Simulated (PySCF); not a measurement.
H$_{2}$O, charge -1, doublet, at the geometry of the source list (a state made from the parent by changing its charge; the spin is typed, not shown lowest) (in this run its highest filled SCF level lies above zero, so its values depend strongly on the basis, on diffuse functions most of all); M06L/def2-SVP (PySCF).

Input for PySCF:
```python
from pyscf import gto, scf, dft

mol = gto.M(
    atom='''
O     0.007000    0.379000   -0.000000
H    -0.775900   -0.175300   -0.000000
H     0.768900   -0.203700    0.000000
''',
    basis='def2-svp',
    charge=-1,
    spin=1,
    verbose=4,
)

mf = dft.UKS(mol)
mf.xc = 'm06l'
mf.kernel()
mf.analyze()
```

Question: What does PySCF print? Leave out banner, timings and long lists.

Answer: 
```
PySCF version 2.14.0

[INPUT] verbose = 4
[INPUT] num. atoms = 3
[INPUT] num. electrons = 11
[INPUT] charge = -1
[INPUT] spin (= nelec alpha-beta = 2S) = 1
[INPUT] symmetry False subgroup None
[INPUT] Mole.unit = angstrom
[INPUT] Symbol           X                Y                Z      unit          X                Y                Z       unit  Magmom
[INPUT]  1 O      0.007000000000   0.379000000000   0.000000000000 AA    0.013228082872   0.716206201210   0.000000000000 Bohr   0.0
[INPUT]  2 H     -0.775900000000  -0.175300000000   0.000000000000 AA   -1.466238500050  -0.331268989636   0.000000000000 Bohr   0.0
[INPUT]  3 H      0.768900000000  -0.203700000000   0.000000000000 AA    1.453010417178  -0.384937211574   0.000000000000 Bohr   0.0

nuclear repulsion = 9.16927409405408
number of shells = 12
number of NR pGTOs = 38
number of NR cGTOs = 24
basis = def2-svp
ecp = {}

******** <class 'pyscf.dft.uks.UKS'> ********
method = UKS
initial guess = minao
damping factor = 0
level_shift factor = 0
DIIS = <class 'pyscf.scf.diis.CDIIS'>
diis_start_cycle = 1
diis_space = 8
diis_damp = 0
SCF conv_tol = 1e-09
SCF conv_tol_grad = None
SCF max_cycles = 50
direct_scf = True
direct_scf_tol = 1e-13
number electrons alpha = 6  beta = 5
XC library pyscf.dft.libxc version 7.1.2
    S. Lehtola, C. Steigemann, M. J. T. Oliveira, and M. A. L. Marques,  SoftwareX 7, 1–5 (2018)
XC functionals = m06l
    Y. Zhao and D. G. Truhlar,  J. Chem. Phys. 125, 194101 (2006)
    Y. Zhao and D. G. Truhlar,  J. Chem. Phys. 125, 194101 (2006)
    Y. Zhao and D. G. Truhlar,  Theor. Chem. Acc. 120, 215 (2008)
radial grids:
    Treutler-Ahlrichs [JCP 102, 346 (1995); DOI:10.1063/1.469408] (M4) radial grids

becke partition: Becke, JCP 88, 2547 (1988); DOI:10.1063/1.454033
pruning grids: <function nwchem_prune>
grids dens level: 3
symmetrized grids: False
atomic radii adjust function: <function treutler_atomic_radii_adjust>
small_rho_cutoff = 0
Set gradient conv threshold to 3.16228e-05
tot grids = 33704
init E= -76.2844317185026

cycle= 1 E= -76.0485565899127  delta_E= 0.236  |g|= 0.593  |ddm|= 2.12
cycle= 2 E= -75.8705398520315  delta_E= 0.178  |g|= 0.912  |ddm|= 1.79
cycle= 3 E= -76.1901366713715  delta_E= -0.32  |g|= 0.0134  |ddm|= 0.829
cycle= 4 E= -76.1902951760941  delta_E= -0.000159  |g|= 0.00512  |ddm|= 0.0444
cycle= 5 E= -76.190311106944  delta_E= -1.59e-05  |g|= 0.00137  |ddm|= 0.00807
cycle= 6 E= -76.1903123697157  delta_E= -1.26e-06  |g|= 0.000216  |ddm|= 0.00299
cycle= 7 E= -76.1903124122334  delta_E= -4.25e-08  |g|= 4.91e-05  |ddm|= 0.000385
cycle= 8 E= -76.1903124149585  delta_E= -2.73e-09  |g|= 6.03e-06  |ddm|= 0.000113
cycle= 9 E= -76.1903124149791  delta_E= -2.06e-11  |g|= 4.38e-06  |ddm|= 4.8e-05
Extra cycle  E= -76.1903124149763  delta_E= 2.79e-12  |g|= 4.89e-06  |ddm|= 5.36e-05
converged SCF energy = -76.1903124149763  <S^2> = 0.75098739  2S+1 = 2.0009871
**** SCF Summaries ****
Total Energy =                         -76.190312414976290
Nuclear Repulsion Energy =               9.169274094054083
One-electron Energy =                 -126.019417919456856
Two-electron Energy =                   40.659831410426484
Two-electron Coulomb Energy =           50.216038015994620
DFT Exchange-Correlation Energy =       -9.556206605568137
**** MO energy ****
                             alpha | beta                alpha | beta
MO #1   energy= -18.627962898652   | -18.6213524147321  occ= 1 | 1
MO #2   energy= -0.639231445621108 | -0.623033862286227 occ= 1 | 1
MO #3   energy= -0.174920926581597 | -0.163851513852017 occ= 1 | 1
MO #4   energy= -0.0281513356219065 | -0.0177064030631859 occ= 1 | 1
MO #5   energy= 0.0525769264733462 | 0.0605260831421832 occ= 1 | 1
MO #6   energy= 0.263047208605541  | 0.310365280469943  occ= 1 | 0
MO #7   energy= 0.344213914256947  | 0.384744851017062  occ= 0 | 0
MO #8   energy= 0.859743258784584  | 0.867559625759591  occ= 0 | 0
MO #9   energy= 0.900452439013499  | 0.921952685801702  occ= 0 | 0
MO #10  energy= 1.19429605079931   | 1.19708082842568   occ= 0 | 0
MO #11  energy= 1.21633331934182   | 1.21990501459716   occ= 0 | 0
MO #12  energy= 1.29939383358222   | 1.3015091788901    occ= 0 | 0
MO #13  energy= 1.40573260153405   | 1.39904936037825   occ= 0 | 0
MO #14  energy= 1.68047152756238   | 1.67349078248632   occ= 0 | 0

To work with the spin densities directly, `use mulliken_meta_spin()` only printing them here.

 ** Mulliken spin pop alpha/beta on meta-lowdin orthogonal AOs **
 ** Mulliken Spin Density (per AO)  **
spin_pop of  0 O 1s       -0.00000
spin_pop of  0 O 2s        0.10967
spin_pop of  0 O 3s        0.02143
spin_pop of  0 O 2px      -0.01519
spin_pop of  0 O 2py       0.10916
spin_pop of  0 O 2pz       0.00094
spin_pop of  0 O 3px       0.00075
spin_pop of  0 O 3py       0.00713
spin_pop of  0 O 3pz      -0.00096
spin_pop of  0 O 3dxy      0.00003
spin_pop of  0 O 3dyz      0.00011
spin_pop of  0 O 3dz^2     0.00149
spin_pop of  0 O 3dxz      0.00000
spin_pop of  0 O 3dx2-y2    0.00011
spin_pop of  1 H 1s        0.23870
spin_pop of  1 H 2s        0.14428
spin_pop of  1 H 2px      -0.00015
spin_pop of  1 H 2py      -0.00004
spin_pop of  1 H 2pz      -0.00004
spin_pop of  2 H 1s        0.23860
spin_pop of  2 H 2s        0.14424
spin_pop of  2 H 2px      -0.00014
spin_pop of  2 H 2py      -0.00005
spin_pop of  2 H 2pz      -0.00004
 ** Mulliken Spin Density (per atom)  **
spin density of  0 O =      0.23466
spin density of  1 H =      0.38275
spin density of  2 H =      0.38260
 ** Mulliken pop alpha/beta on meta-lowdin orthogonal AOs **
 ** Mulliken pop       alpha | beta **
pop of  0 O 1s        0.99998 | 0.99998
pop of  0 O 2s        0.92341 | 0.81374
pop of  0 O 3s        0.02563 | 0.00421
pop of  0 O 2px       0.63571 | 0.65091
pop of  0 O 2py       0.93262 | 0.82347
pop of  0 O 2pz       0.99547 | 0.99453
pop of  0 O 3px       0.00395 | 0.00319
pop of  0 O 3py       0.00816 | 0.00102
pop of  0 O 3pz       0.00242 | 0.00338
pop of  0 O 3dxy      0.00132 | 0.00130
pop of  0 O 3dyz      0.00043 | 0.00032
pop of  0 O 3dz^2     0.00233 | 0.00084
pop of  0 O 3dxz      0.00000 | 0.00000
pop of  0 O 3dx2-y2    0.00032 | 0.00021
pop of  1 H 1s        0.58434 | 0.34564
pop of  1 H 2s        0.14806 | 0.00377
pop of  1 H 2px       0.00043 | 0.00058
pop of  1 H 2py       0.00053 | 0.00057
pop of  1 H 2pz       0.00084 | 0.00088
pop of  2 H 1s        0.58423 | 0.34564
pop of  2 H 2s        0.14802 | 0.00378
pop of  2 H 2px       0.00042 | 0.00056
pop of  2 H 2py       0.00055 | 0.00059
pop of  2 H 2pz       0.00084 | 0.00088
In total             6.00000 | 5.00000
 ** Mulliken atomic charges   ( Nelec_alpha | Nelec_beta ) **
charge of  0O =     -0.82886  (     4.53176      4.29710 )
charge of  1H =     -0.08565  (     0.73420      0.35145 )
charge of  2H =     -0.08549  (     0.73405      0.35145 )

WARN: System has nonzero charge -1; the dipole moment is origin-dependent.
Location of origin: [0. 0. 0.]

Dipole moment(X, Y, Z, Debye): -0.00477, -0.29930, -0.00000
```
